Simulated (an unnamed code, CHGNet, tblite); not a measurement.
Equilibrium lattice constant a of 1T (CdI2-type) ZrSe₂: levels of theory against measurement

Reference value: 3.77 Å (measured, temperature not stated, no zero-point or thermal correction; as tabulated in Björkman (2014), arXiv:1406.2436).

```csv
level (code),value (Å)
GFN2-xTB (tblite),4.180
CHGNet 0.3.0,3.825
LDA (unnamed code),(withheld)
PBE (unnamed code),(withheld)
PBE-D3(BJ) (unnamed code),3.735
PBE-D4 (unnamed code),(withheld)
HSE06 (unnamed code),3.792
PBE0 (unnamed code),3.792
PBE0-D4 (unnamed code),3.754
```

Task: What belongs in the gaps?

Result: 
- LDA (unnamed code), value (Å): 3.694
- PBE (unnamed code), value (Å): 3.798
- PBE-D4 (unnamed code), value (Å): 3.751

Differences against the reference: GFN2-xTB +10.9 %, CHGNet 0.3.0 +1.46 %, LDA -2.02 %, PBE +0.74 %, PBE-D3(BJ) -0.93 %, PBE-D4 -0.50 %, HSE06 +0.58 %, PBE0 +0.58 %, PBE0-D4 -0.42 %.

Leaving aside GFN2-xTB (doubt noted below), CHGNet 0.3.0 (doubt noted below): The reference's temperature isn't stated, so close values are not ranked against it. Off by more than 1.25 %, or 1.75 % on the side where a correction would as a rule narrow the miss (bounds picked here): LDA (-2.02 %).

The reference isn't brought to a static lattice, while the calculations are for one, so the differences are not the levels' errors alone.  GFN2-xTB: the cell has another shape than the first-principles ones, perhaps another minimum in the same group. CHGNet 0.3.0: the layers lie about as far apart as under PBE without a dispersion term (c = 6.91 Å against 6.88 Å). GFN2-xTB: the method was fitted mainly to molecules. GFN2-xTB: the run uses a supercell at the zone centre in place of a k mesh. LDA: LDA has no dispersion term either, though it tends to give short spacings of layers, chains or molecules. PBE: for a layered or molecular solid the relaxed cell lies over 5 % above the published volume, where the minimum can be shallow. PBE, HSE06, PBE0: the cell comes from a level without a dispersion term, which matters for the spacing of layers, chains or molecules. Cutoffs and k meshes differ between the levels. The unnamed code's density-functional and Hartree–Fock values are scalar-relativistic unless marked +SOC, with PAW data made under PBE.

Machine-learned potentials (CHGNet 0.3.0) are trained on DFT data: a solid inside that data is no test of them.

Differences are worked out from the printed values.
